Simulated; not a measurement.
# Au(CO)I (CAuIO): a spread of methods and bases

Aim: run Au(CO)I (CAuIO) under a spread of inputs, and see what each costs and gives.

Method: the settings change from run to run; program: unnamed code, Gaussian basis.

8 further runs of the same task are left out: 8 that didn't finish.

## 1. The molecule

An earlier PBE0-D4/def2-SVP relaxation fixed the geometry. Au, I take a core potential in def2 sets; no spin-orbit term is included.

4 atoms, charge 0, spin multiplicity 1.

Atoms are counted from 1 here; the program's logs count them from 0.

Bond lengths: Au1–C2 1.927 Å, Au1–I4 2.552 Å, C2–O3 1.131 Å. Angles: C2–Au1–I4 180.0°, Au1–C2–O3 180.0°.

## 2. wB97X/def2-TZVP

This run has unrestricted orbitals.

The input, in.yaml:

```yaml
crystal:
  periodic: [false, false, false]
  atoms:
    - {symbol: Au, position_ang: [-0.005478, 0.001874, -0.608088]}
    - {symbol: C, position_ang: [0.010814, -0.003502, 1.318500]}
    - {symbol: O, position_ang: [0.020786, -0.006860, 2.449584]}
    - {symbol: I, position_ang: [-0.026122, 0.008488, -3.159996]}
basis:
  gaussian: {orbitals: def2-TZVP}
magnetization: {spin_polarized: true, initial_magnetization: 0}
hamiltonian: {xc: {name: wB97X}}
scf: {omitted_lower_state_checks: [starts]}
```

Command:

```sh
dft run in.yaml --threads 2 --pin off --events-out ev --progress --plain --max-ram 4352MiB
```

What it wrote:

```text
Functional definition: wB97X
  name "wB97X"
  cite "Chai & Head-Gordon, J. Chem. Phys. 128, 084106 (2008) doi:10.1063/1.2834918"
  cite "Becke, J. Chem. Phys. 107, 8554 (1997) doi:10.1063/1.475007"
  parameter omega = 0.3/bohr
  parameter cx = 0.157706
  parameter cx1 = 0.726479
  parameter cx2 = 1.04760
  parameter cx3 = -5.70635
  parameter cx4 = 13.2794
  parameter css1 = -4.33879
  parameter css2 = 18.2308
  parameter css3 = -31.7430
  parameter css4 = 17.2901
  parameter cos1 = 2.37031
  parameter cos2 = -11.3995
  parameter cos3 = 6.58405
  parameter cos4 = -3.78132
  # The coefficients of nought are those of the uniform gas.
  exchange = spin_sum(e_x_unif_sr(omega)*poly(b97_u_x, 1 - cx, cx1, cx2, cx3, cx4)) + cx*exact_x_sr(omega)
      + exact_x_lr(omega)
  correlation = spin_sum(e_c_pw_same_spin*poly(b97_u_same, 1, css1, css2, css3, css4))
      + integral(e_c_pw_opposite_spin*poly(b97_u_opposite, 1, cos1, cos2, cos3, cos4))
these checks for a lower state are left out or cut short: starts
1081 factors; their error is unknown
218 factors; integrals over basis functions are off by at most 3.2e-5 eV
mean field evaluation 1: about -14880.5654 eV, gradient 2.5e1 eV
mean field evaluation 2: about -14878.7680 eV, gradient 3.7e1 eV
mean field evaluation 4: about -14882.8681 eV, gradient 1.8e0 eV
mean field evaluation 8: about -14882.8776 eV, gradient 8.0e-2 eV
mean field evaluation 16: about -14883.0741 eV, gradient 2.2e-4 eV
mean field -14883.07414260 eV, -546.9428866304 hartree, gradient 3.2e-5 eV, S^2 0.000000; 0 other end points of the search recorded, 0 dependent functions left out
reference -14883.07411357 eV, -546.9428855636 hartree; 29, 29 occupied and 123, 123 virtual orbitals, 1081 factors
Total energy: -14883.07411357 eV, -546.9428855636 hartree
Checks for a lower state left out: starts
```

It took 15 s on 2 threads of Intel Xeon Platinum 8375C at 2.90GHz, shared host; peak memory 0.65 GiB.

⟨S²⟩ 0.000.

## 3. RPA/def2-TZVPP

Options: correlated electrons set to outside_noble_gas.

Edit in.yaml of step 2 so:

```diff
@@ -8,5 +8,5 @@
 basis:
-  gaussian: {orbitals: def2-TZVP}
-magnetization: {spin_polarized: true, initial_magnetization: 0}
-hamiltonian: {xc: {name: wB97X}}
+  gaussian: {orbitals: def2-TZVPP}
+hamiltonian: {xc: {name: HF}}
+correlation: {method: rpa, electrons: outside_noble_gas}
 scf: {omitted_lower_state_checks: [starts]}
```

Launched as before.

What it wrote:

```text
Functional definition: HF
  name "HF"
  cite "Fock, Z. Phys. 61, 126 (1930) doi:10.1007/BF01340294"
  parent pbe
  exchange = exact_x
  correlation = 0
these checks for a lower state are left out or cut short: starts
1288 factors; integrals over basis functions are off by at most 1.2e-3 eV
mean field evaluation 1: about -14808.7182 eV, gradient 3.3e1 eV
mean field evaluation 2: about -14809.0743 eV, gradient 3.3e1 eV
mean field evaluation 4: about -14811.5103 eV, gradient 3.4e0 eV
mean field evaluation 8: about -14811.5499 eV, gradient 3.3e-1 eV
mean field -14811.55032952 eV, -544.3144349806 hartree, gradient 1.9e-6 eV, S^2 0.000000; 0 other end points of the search recorded, 0 dependent functions left out
15 core orbitals not correlated: weight in the atoms' cores, before any rotation towards them, 1.000 or more for the frozen orbitals, at most 0.000 for the correlated occupied ones
reference -14811.55032952 eV, -544.3144349806 hartree; 14, 14 occupied and 139, 139 virtual orbitals, 1288 factors
Total energy: -14837.38282182 eV, -545.2637615628 hartree
Checks for a lower state left out: starts
```

Wall time 6 s (2 threads of Intel Xeon Platinum 8375C at 2.90GHz, shared host).

## 4. PBE0/def2-TZVPP

Options: charge -1, multiplicity 2, atoms shaken by 0.08 Å, density fitting with def2-universal-jkfit, finite nuclei.

The input, in.yaml:

```yaml
crystal:
  periodic: [false, false, false]
  atoms:
    - {symbol: Au, position_ang: [0.053561, 0.177527, -0.656827]}
    - {symbol: C, position_ang: [-0.077054, 0.022804, 1.316381]}
    - {symbol: O, position_ang: [0.100761, 0.051175, 2.438689]}
    - {symbol: I, position_ang: [-0.172083, -0.018342, -3.103564]}
basis:
  gaussian: {orbitals: def2-TZVPP, fitting: {mean_field: def2-universal-jkfit}, nuclear_model: gaussian}
total_charge: -1
magnetization: {spin_polarized: true, initial_magnetization: 1}
hamiltonian: {xc: {name: PBE0}}
scf: {omitted_lower_state_checks: [starts]}
output: {forces: true}
```

The command is unchanged.

What it wrote (excerpt; [...] marks lines left out):

```text
Functional definition: PBE0
  name "PBE0"
  cite "Adamo & Barone, J. Chem. Phys. 110, 6158 (1999) doi:10.1063/1.478522"
  cite "Perdew, Burke & Ernzerhof, Phys. Rev. Lett. 77, 3865 (1996) doi:10.1103/PhysRevLett.77.3865"
  parent pbe
[...]
617 factors; integrals over basis functions are off by at most 8.8e-1 eV
[...]
mean field -14879.41901496 eV, -546.8085631674 hartree, gradient 9.8e-6 eV, S^2 0.754757; 0 other end points of the search recorded, 0 dependent functions left out
[...]
reference -14879.41904270 eV, -546.8085641866 hartree; 30, 29 occupied and 138, 139 virtual orbitals, 617 factors
Total energy: -14879.41904270 eV, -546.8085641866 hartree
Atom 0 at     0.053561     0.177527    -0.656827 Å, force     0.454255     0.224141     1.902417 eV/Å
Atom 1 at    -0.077054     0.022804     1.316381 Å, force    -1.328152    -0.498307    -4.313882 eV/Å
Atom 2 at     0.100761     0.051175     2.438689 Å, force     1.061995     0.384574     4.059492 eV/Å
Atom 3 at    -0.172083    -0.018342    -3.103564 Å, force    -0.188099    -0.110408    -1.648026 eV/Å
Dipole moment:    -0.059408    -0.015911    -0.323918 e Å
Checks for a lower state left out: starts
```

Run time: 8 s. Hardware: 2 threads of Intel Xeon Platinum 8375C at 2.90GHz, shared host.

Largest force 4.541 eV/Å, ⟨S²⟩ 0.755.

## 5. wB97M-V/def2-SVPD

Options: charge +1, multiplicity 2, restricted open-shell orbitals, atoms shaken by 0.03 Å, finite nuclei.

The input, in.yaml:

```yaml
crystal:
  periodic: [false, false, false]
  atoms:
    - {symbol: Au, position_ang: [-0.029379, -0.000476, -0.619316]}
    - {symbol: C, position_ang: [0.001876, 0.012004, 1.327014]}
    - {symbol: O, position_ang: [-0.018320, 0.031028, 2.364764]}
    - {symbol: I, position_ang: [0.047469, 0.051978, -3.178625]}
basis:
  gaussian: {orbitals: def2-SVPD, nuclear_model: gaussian}
total_charge: 1
magnetization: {spin_polarized: false, initial_magnetization: 1}
hamiltonian: {xc: {name: wB97M-V}}
scf: {omitted_lower_state_checks: [starts]}
```

The command is unchanged.

What it wrote (excerpt; [...] marks lines left out):

```text
Functional definition: wB97M-V
  name "wB97M-V"
  cite "Mardirossian & Head-Gordon, J. Chem. Phys. 144, 214110 (2016) doi:10.1063/1.4952647"
  cite "Becke, J. Chem. Phys. 107, 8554 (1997) doi:10.1063/1.475007"
  cite "Vydrov & Van Voorhis, J. Chem. Phys. 133, 244103 (2010) doi:10.1063/1.3521275"
  # Of w^i u^j: cxij and so on, Table III.
[...]
  gx(w, u) = 1 - cx + cx01*u + cx10*w
  gss(w, u) = css00 + css04*u^4 + css10*w + css20*w^2 + css43*w^4*u^3
  gos(w, u) = cos00 + cos10*w + (cos20 + cos21*u)*w^2 + (cos60 + cos61*u)*w^6
[...]
      + integral(e_c_pw_mod_opposite_spin*gos(b97_w_opposite, b97_u_opposite)) + vv10(b, c)
[...]
1194 factors; integrals over basis functions are off by at most 9.5e-4 eV
332 factors; integrals over basis functions are off by at most 3.9e-5 eV
[...]
mean field -14864.64909112 eV, -546.2657784775 hartree, gradient 9.8e-6 eV, S^2 0.750000; 0 other end points of the search recorded, 0 dependent functions left out
reference -14864.64916191 eV, -546.2657810792 hartree; 29, 28 occupied and 84, 85 virtual orbitals, 1194 factors
Total energy: -14864.64916191 eV, -546.2657810792 hartree
Checks for a lower state left out: starts
```

Wall time 2 min (2 threads of Intel Xeon Platinum 8375C at 2.90GHz, shared host); peak memory 0.69 GiB.

## 6. revPBE/def2-TZVP

Set apart from the defaults: charge -1, multiplicity 2, restricted open-shell orbitals, atoms shaken by 0.15 Å, D3(BJ) dispersion.

The input, in.yaml:

```yaml
crystal:
  periodic: [false, false, false]
  atoms:
    - {symbol: Au, position_ang: [-0.176008, 0.117241, -0.717377]}
    - {symbol: C, position_ang: [0.149540, -0.095834, 1.427048]}
    - {symbol: O, position_ang: [0.147468, 0.150880, 2.422527]}
    - {symbol: I, position_ang: [-0.177906, -0.242017, -3.262904]}
basis:
  gaussian: {orbitals: def2-TZVP}
total_charge: -1
magnetization: {spin_polarized: false, initial_magnetization: 1}
hamiltonian: {xc: {name: revPBE}, dispersion: d3bj}
scf: {omitted_lower_state_checks: [starts]}
```

Same command.

What it wrote:

```text
Functional definition: revPBE
  name "revPBE"
  cite "Zhang & Yang, Phys. Rev. Lett. 80, 890 (1998) doi:10.1103/PhysRevLett.80.890"
  cite "Perdew, Burke & Ernzerhof, Phys. Rev. Lett. 77, 3865 (1996) doi:10.1103/PhysRevLett.77.3865"
  parameter kappa = 1.245
  parameter beta = 0.06672455060314922
  exchange = pbe_x(kappa = kappa, mu = beta*pi^2/3)
  correlation = pbe_c(beta = beta)
these checks for a lower state are left out or cut short: starts
1056 factors; their error is unknown
mean field evaluation 1: about -14879.0748 eV, gradient 5.0e1 eV
mean field evaluation 2: about -14862.1355 eV, gradient 1.0e2 eV
mean field evaluation 4: about -14883.5895 eV, gradient 1.1e1 eV
mean field evaluation 8: about -14883.7757 eV, gradient 7.8e-2 eV
mean field evaluation 16: about -14883.7623 eV, gradient 6.7e-5 eV
mean field -14883.76232103 eV, -546.9681767216 hartree, gradient 2.2e-5 eV, S^2 0.750000; 0 other end points of the search recorded, 0 dependent functions left out
reference -14883.76236633 eV, -546.9681783861 hartree; 30, 29 occupied and 122, 123 virtual orbitals, 1056 factors
Total energy: -14883.98153382 eV, -546.9762326428 hartree
Checks for a lower state left out: starts
```

Run time: 3.2 s. Hardware: 2 threads of Intel Xeon Platinum 8375C at 2.90GHz, shared host.

## 7. r2SCANh/def2-SVPD

Set apart from the defaults: unrestricted orbitals, atoms shaken by 0.03 Å, D3(BJ) with three-body dispersion, relativity set to scalar.

The input, in.yaml:

```yaml
crystal:
  periodic: [false, false, false]
  atoms:
    - {symbol: Au, position_ang: [0.000900, -0.015110, -0.613539]}
    - {symbol: C, position_ang: [0.071564, -0.011074, 1.286639]}
    - {symbol: O, position_ang: [0.033207, -0.005662, 2.415796]}
    - {symbol: I, position_ang: [-0.013806, -0.021346, -3.179782]}
basis:
  gaussian: {orbitals: def2-SVPD}
magnetization: {spin_polarized: true, initial_magnetization: 0}
hamiltonian: {xc: {name: r2SCANh}, dispersion: d3bjatm, pseudopotentials: {relativity: scalar}}
scf: {omitted_lower_state_checks: [starts]}
output: {forces: true}
```

The command is unchanged.

What it wrote (excerpt; [...] marks lines left out):

```text
Functional definition: r2SCANh
  name "r2SCANh"
  cite "Bursch, Neugebauer, Ehlert & Grimme, J. Chem. Phys. 156, 134105 (2022) doi:10.1063/5.0086040"
  cite "Furness, Kaplan, Ning, Perdew & Sun, J. Phys. Chem. Lett. 11, 8208 (2020) doi:10.1021/acs.jpclett.0c02405"
  cite "Furness, Kaplan, Ning, Perdew & Sun, J. Phys. Chem. Lett. 11, 9248 (2020) doi:10.1021/acs.jpclett.0c03077"
  parent r2scan
[...]
1194 factors; integrals over basis functions are off by at most 1.3e-3 eV
[...]
mean field -14881.72676905 eV, -546.8933715661 hartree, gradient 4.1e-5 eV, S^2 0.000000; 0 other end points of the search recorded, 0 dependent functions left out
[...]
reference -14881.72680190 eV, -546.8933727730 hartree; 29, 29 occupied and 84, 84 virtual orbitals, 1194 factors
Total energy: -14881.75982580 eV, -546.8945863791 hartree
Relativity: scalar
Atom 0 at     0.000900    -0.015110    -0.613539 Å, force     0.220763    -0.006920    -0.395919 eV/Å
Atom 1 at     0.071564    -0.011074     1.286639 Å, force    -0.284950     0.006913    -0.361378 eV/Å
Atom 2 at     0.033207    -0.005662     2.415796 Å, force     0.124249    -0.001914     0.547590 eV/Å
Atom 3 at    -0.013806    -0.021346    -3.179782 Å, force    -0.060062     0.001921     0.209707 eV/Å
Dipole moment:     0.019813     0.001325     0.710673 e Å
Checks for a lower state left out: starts
```

Wall time 11 s (2 threads of Intel Xeon Platinum 8375C at 2.90GHz, shared host).

Largest force 0.562 eV/Å, dipole 3.41 D, ⟨S²⟩ 0.000.

[end of part 1 of 2]
